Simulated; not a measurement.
Chalcopyrite AgGaSe2 was calculated with r²SCAN-D4 (plane waves, PAW).

Run with plane-wave cutoff 560 eV, 8×8×8 k mesh, Fermi–Dirac smearing 0.01 eV, no spin polarisation, scalar-relativistic PAW data made under PBE.

Cell (relaxed at this level):

```
CELL_PARAMETERS angstrom
     -2.99647     2.99647     5.46497
      2.99647    -2.99647     5.46497
      2.99647     2.99647    -5.46497
ATOMIC_POSITIONS crystal
  Ga 0.50000 0.50000 0.00000
  Ga 0.25000 0.75000 0.50000
  Ag 0.00000 0.00000 0.00000
  Ag 0.75000 0.25000 0.50000
  Se 0.87500 0.84325 0.46825
  Se 0.15675 0.62500 0.03175
  Se 0.37500 0.40675 0.53175
  Se 0.59325 0.12500 0.96825
```

Problem. Give the computed bulk modulus, band gap and pressure derivative B′ of the bulk modulus.

Solution. 
* **bulk modulus**: 59.8 GPa
* **band gap**: 0.88 eV
* **pressure derivative B′ of the bulk modulus**: 4.7

Measured, for comparison: band gap 1.83 eV (temperature not stated, no zero-point or thermal correction, direct or pseudo-direct at Γ; as tabulated in Ghosh et al. (2024), arXiv:2401.16805).

Note: the bulk modulus comes from volumes at which shape and atoms were relaxed.

Spin–orbit coupling is not included.

The result took about 50 core-minutes (a rough figure).

The program is a first-principles code.
